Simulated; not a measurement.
Rock-salt BaO was calculated with r²SCAN0 (PAW).

Run with plane-wave cutoff 600 eV, 8×8×8 k mesh, scalar-relativistic PAW data made under PBE.

Computed at the level's own relaxed cell.

Problem. What does this level give for the elastic constant C44, polycrystal shear modulus (Hill average), elastic constant C11, Voigt–Reuss–Hill bulk modulus, Poisson ratio and elastic constant C12?

Solution. 
- elastic constant C44: 36.1 GPa
- polycrystal shear modulus (Hill average): 38.7 GPa
- elastic constant C11: 137 GPa
- Voigt–Reuss–Hill bulk modulus: 79.6 GPa
- Poisson ratio: 0.291
- elastic constant C12: 51.0 GPa

Measured, for comparison: elastic constant C44 33.7 GPa, elastic constant C11 126 GPa, elastic constant C12 50.0 GPa (temperature not stated, not corrected to a static lattice; as tabulated in Oses et al. (2018), arXiv:1811.08464). Computed (rounded) less measured: elastic constant C44 +7 %, elastic constant C11 +9 %, elastic constant C12 +2 %. A static lattice is as a rule a little smaller and stiffer than an uncorrected measurement, which can account for part of this.

Elastic constants are with the ions relaxed.

Spin–orbit coupling is not included.

Computed values are for the static lattice.

Computing time: very roughly 50 core-minutes.

The program is a first-principles code.
